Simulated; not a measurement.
# AlH₃Cl (doublet): one geometry, many settings at distance Al1–H4 along a hydrogen transfer = 2.177 Å

Aim: run AlH₃Cl (doublet) at one geometry under a spread of methods and options, and see what each costs and gives.

Computed with an electronic-structure code, Gaussian basis. Level: the settings change from run to run.

13 further runs of the same task are left out: 9 for a known fault of the program, 1 for a mislabelled method, 1 that didn't finish, 2 set aside as unsound or not needed.

## 1. The system

The geometry derives from fragments relaxed apart (PBE0/def2-TZVP) and kept rigid, so it is no stationary point. A hydrogen atom is moved between rigid fragments.

5 atoms, charge 0, spin multiplicity 2.

Atoms are counted from 1 here; the program's logs count them from 0.

Bond lengths: Al1–H2 1.586 Å, Al1–H3 1.586 Å, H4–Cl5 1.586 Å. Angles: H2–Al1–H3 120.0°.

Geometry (Å):

```xyz
5
AlClH3
Al   -2.0472    0.0000    0.0000
H    -2.8401    1.3734    0.0000
H    -2.8401   -1.3734    0.0000
H     0.1298    0.0000    0.0000
Cl    1.7158    0.0000    0.0000
```

## 2. CCSD(T) on UHF/cc-pVDZ

in.yaml

```yaml
crystal:
  periodic: [false, false, false]
  atoms:
    - {symbol: Al, position_ang: [-2.047187, 0.000000, 0.000000]}
    - {symbol: H, position_ang: [-2.840110, 1.373384, 0.000000]}
    - {symbol: H, position_ang: [-2.840110, -1.373384, 0.000000]}
    - {symbol: H, position_ang: [0.129813, 0.000000, 0.000000]}
    - {symbol: Cl, position_ang: [1.715813, 0.000000, 0.000000]}
basis:
  gaussian: {orbitals: cc-pVDZ}
magnetization: {spin_polarized: true, initial_magnetization: 1}
correlation: {method: ccsd_t, electrons: outside_noble_gas}
scf: {lower_state_search: full}
```

Run with:

```bash
> dft run in.yaml --threads 1 --pin off --events-out ev --progress --plain --max-ram 2393MiB
```

The program printed, cut to the lines that bear on the results:

```text
Functional definition: HF
  name "HF"
  cite "Fock, Z. Phys. 61, 126 (1930) doi:10.1007/BF01340294"
  parent pbe
[...]
506 factors; integrals over basis functions are off by at most 1.1e-3 eV
[...]
mean field -19132.04238050 eV, -703.0895893193 hartree, gradient 2.9e-6 eV, S^2 0.780672; 5 other end points of the search recorded, 0 dependent functions left out
determinant -19132.04238050 eV, -703.0895893193 hartree, with singles and doubles -19138.68466793 eV, -703.3336888801 hartree
determinant -19129.27355963 eV, -702.9878370289 hartree, with singles and doubles -19136.30711075 eV, -703.2463152653 hartree
determinant -19129.14256750 eV, -702.9830231571 hartree, with singles and doubles -19135.71508016 eV, -703.2245585423 hartree
determinant -19129.13428430 eV, -702.9827187552 hartree, with singles and doubles -19135.70726447 eV, -703.2242713210 hartree
10 core orbitals not correlated: weight in the atoms' cores, before any rotation towards them, 1.000 or more for the frozen orbitals, at most 0.000 for the correlated occupied ones
reference -19132.04238050 eV, -703.0895893193 hartree; 7, 6 occupied and 34, 35 virtual orbitals, 506 factors
second order -5.64328372 eV of doubles, -0.00000000 eV of singles
cycle   1  -6.64236902 eV  change   -8.2e-5 eV  update   5.4e-4
[...]
cycle   7  -6.64253778 eV  change   -3.6e-6 eV  update   3.3e-6
perturbative correction -0.11896276 eV, -0.0043718008 hartree
Total energy: -19138.80388104 eV, -703.3380698811 hartree
```

Run time: 6.5 s. Hardware: 1 thread of Arm Neoverse N1, shared host.

From the report: ⟨S²⟩ of the determinant 0.781 (pure doublet: 0.75); correlation -6.7615 eV; T1 0.015; largest double amplitude 0.04.

## 3. CCSD/cc-pVDZ

Edit in.yaml of step 2 so:

```diff
@@ -11,3 +11,4 @@
 magnetization: {spin_polarized: true, initial_magnetization: 1}
-correlation: {method: ccsd_t, electrons: outside_noble_gas}
-scf: {lower_state_search: full}
+hamiltonian: {xc: {name: PBE0}}
+correlation: {method: ccsd, electrons: valence}
+accuracy: high
```

Same command.

The program printed, cut to the lines that bear on the results:

```text
Functional definition: PBE0
  name "PBE0"
  cite "Adamo & Barone, J. Chem. Phys. 110, 6158 (1999) doi:10.1063/1.478522"
  cite "Perdew, Burke & Ernzerhof, Phys. Rev. Lett. 77, 3865 (1996) doi:10.1103/PhysRevLett.77.3865"
  parent pbe
[...]
1058 factors; integrals over basis functions are off by at most 4.0e-9 eV
[...]
mean field -19159.04165839 eV, -704.0817944808 hartree, gradient 1.7e-8 eV, S^2 0.754467; 0 other end points of the search recorded, 0 dependent functions left out
10 core orbitals not correlated: weight in the atoms' cores, before any rotation towards them, 1.000 or more for the frozen orbitals, at most 0.000 for the correlated occupied ones
reference -19131.74822436 eV, -703.0787792805 hartree; 7, 6 occupied and 34, 35 virtual orbitals, 1058 factors
second order -5.87106119 eV of doubles, -0.14929439 eV of singles
cycle   1  -6.62486677 eV  change   -6.1e-1 eV  update   5.8e-2
[...]
cycle  23  -6.86061480 eV  change   1.4e-10 eV  update  6.1e-10
Total energy: -19138.60883916 eV, -703.3309022243 hartree
```

It took 13 s on 1 thread of Arm Neoverse N1, shared host.

From the report: ⟨S²⟩ of the determinant 0.754 (pure doublet: 0.75); correlation -6.8606 eV; T1 0.013; largest double amplitude 0.05. The orbitals are Kohn-Sham ones, so correlation energy and T1 don't compare with those on Hartree-Fock orbitals.

## 4. HF/def2-SVP

Edit in.yaml of step 3 so:

```diff
@@ -9,6 +9,5 @@
 basis:
-  gaussian: {orbitals: cc-pVDZ}
-magnetization: {spin_polarized: true, initial_magnetization: 1}
-hamiltonian: {xc: {name: PBE0}}
-correlation: {method: ccsd, electrons: valence}
-accuracy: high
+  gaussian: {orbitals: def2-SVP}
+magnetization: {spin_polarized: false, initial_magnetization: 1}
+hamiltonian: {xc: hf}
+output: {orbitals: {seedname: orbitals}}
```

The command is unchanged.

The program printed:

```text
Functional definition: HF
  name "HF"
  cite "Fock, Z. Phys. 61, 126 (1930) doi:10.1007/BF01340294"
  parent pbe
  exchange = exact_x
  correlation = 0
475 factors; integrals over basis functions are off by at most 1.4e-3 eV
mean field evaluation 1: about -19124.3497 eV, gradient 1.4e1 eV
mean field evaluation 2: about -19124.3520 eV, gradient 1.4e1 eV
mean field evaluation 4: about -19125.5636 eV, gradient 1.3e0 eV
mean field evaluation 8: about -19125.5854 eV, gradient 5.2e-3 eV
mean field -19125.58537365 eV, -702.8522986944 hartree, gradient 2.3e-5 eV, S^2 0.750000; 0 other end points of the search recorded, 0 dependent functions left out
reference -19125.58537365 eV, -702.8522986944 hartree; 17, 16 occupied and 34, 35 virtual orbitals, 475 factors
Total energy: -19125.58537365 eV, -702.8522986944 hartree
```

It took 0.51 s on 1 thread of Arm Neoverse N1, shared host.

## 5. BCCD on UHF/6-31G*

Edit in.yaml of step 4 so:

```diff
@@ -9,5 +9,5 @@
 basis:
-  gaussian: {orbitals: def2-SVP}
-magnetization: {spin_polarized: false, initial_magnetization: 1}
-hamiltonian: {xc: hf}
-output: {orbitals: {seedname: orbitals}}
+  gaussian: {orbitals: "6-31G*"}
+magnetization: {spin_polarized: true, initial_magnetization: 1}
+correlation: {method: bccd, electrons: outside_noble_gas}
+output: {forces: true}
```

Same command.

The program printed, cut to the lines that bear on the results:

```text
Functional definition: HF
  name "HF"
  cite "Fock, Z. Phys. 61, 126 (1930) doi:10.1007/BF01340294"
  parent pbe
[...]
425 factors; integrals over basis functions are off by at most 8.3e-4 eV
[...]
mean field -19130.84540539 eV, -703.0456012953 hartree, gradient 1.5e-6 eV, S^2 0.783981; 2 other end points of the search recorded, 0 dependent functions left out
determinant -19130.84540539 eV, -703.0456012953 hartree, with singles and doubles -19136.57790128 eV, -703.2562666335 hartree
determinant -19128.01535634 eV, -702.9415989111 hartree, with singles and doubles -19133.62079976 eV, -703.1475951570 hartree
determinant -19128.00515276 eV, -702.9412239365 hartree, with singles and doubles -19133.61085279 eV, -703.1472296129 hartree
10 core orbitals not correlated: weight in the atoms' cores, before any rotation towards them, 1.000 or more for the frozen orbitals, at most 0.000 for the correlated occupied ones
reference -19130.84540539 eV, -703.0456012953 hartree; 7, 6 occupied and 27, 28 virtual orbitals, 425 factors
second order -4.80407986 eV of doubles, -0.00000000 eV of singles
cycle   1  -5.73058610 eV  change    1.9e-3 eV  update   5.4e-3
[...]
cycle  10  -5.72915824 eV  change    1.6e-6 eV  update   1.5e-6
[...]
Total energy: -19136.57456363 eV, -703.2561439774 hartree
Atom 0 at    -2.047187     0.000000     0.000000 Å, force     0.382715    -0.000000     0.000000 eV/Å
Atom 1 at    -2.840110     1.373384     0.000000 Å, force     0.032379     0.220881     0.000000 eV/Å
Atom 2 at    -2.840110    -1.373384     0.000000 Å, force     0.032379    -0.220881    -0.000000 eV/Å
Atom 3 at     0.129813     0.000000     0.000000 Å, force     1.638870     0.000000    -0.000000 eV/Å
Atom 4 at     1.715813     0.000000     0.000000 Å, force    -2.086343    -0.000000     0.000000 eV/Å
Dipole moment:    -0.716443    -0.000000     0.000000 e Å
```

Wall time 7 s (1 thread of Arm Neoverse N1, shared host).

From the report: ⟨S²⟩ of the determinant 0.784 (pure doublet: 0.75); correlation -5.7292 eV; largest double amplitude 0.04.

## 6. The runs in one table

Where basis and cores are those of an earlier UCCSDT(Q)/cc-pVDZ run (-19138.8376 eV), and the state is the same kind, the miss against it is given.

| level | correlated | functions | energy (eV) | from UCCSDT(Q) (meV) | time |
| --- | --- | --- | --- | --- | --- |
| CCSD(T) on UHF/cc-pVDZ | outside noble gas | 51 | -19138.8039 | 33.7 | 6.5 s |
| CCSD/cc-pVDZ (on PBE0 orbitals) | valence | 51 | -19138.6088 | 228.8 | 13 s |
| HF/def2-SVP |  | 51 | -19125.5854 |  | 0.51 s |
| BCCD on UHF/6-31G* | outside noble gas | 44 | -19136.5746 |  | 7 s |

## 7. Summary of results

| quantity | value |
| --- | --- |
| runs | 4 |
| quickest | HF/def2-SVP, 0.51 s |
| slowest | CCSD/cc-pVDZ (on PBE0 orbitals), 13 s |

In words: Total energies in different bases, with other cores or another treatment of relativity can't be set against each other. CCSD/cc-pVDZ (on PBE0 orbitals) took 25 times as long as HF/def2-SVP; the jobs differ in more than the method. Among the correlated runs with a miss given, it spans +34 to +229 meV. Cores frozen from Kohn-Sham orbitals shift the total energy.
